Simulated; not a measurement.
Results of HSE06 (plane waves, PAW) for chalcopyrite CuGaSe₂.

Settings: plane-wave cutoff 500 eV, 6×6×6 k mesh, Fermi–Dirac smearing 0.05 eV, no spin polarisation, scalar-relativistic PAW data made under PBE.

Cell (relaxed with r²SCAN):

Space group I-42d (No. 122); a = 5.609 Å, b = 5.609 Å, c = 11.095 Å, α = 90.00°, β = 90.00°, γ = 90.00°

```
atom  site  symmetry       x       y       z
----  ----  --------  ------  ------  ------
Ga      4b      -4..  0.0000  0.0000  0.5000
Cu      4a      -4..  0.0000  0.0000  0.0000
Se      8d       .2.  0.2464  0.2500  0.1250
```
(The calculation used a cell of 8 atoms; values per cell refer to that cell.)

Problem. Estimate the band gap that the calculation returns.

Solution. 
band gap: 1.35 eV (on the SCF k mesh)

Measured, for comparison: band gap 1.67 eV (temperature not stated, not corrected to a static lattice, direct or pseudo-direct at Γ; as tabulated in Ghosh et al. (2024), arXiv:2401.16805).

Note: cell and atoms aren't relaxed at this level (largest force 0.23 eV/Å, pressure 0.9 GPa).

Spin–orbit coupling is not included.

Static lattice: no zero-point or thermal effects.

The program is a first-principles code.
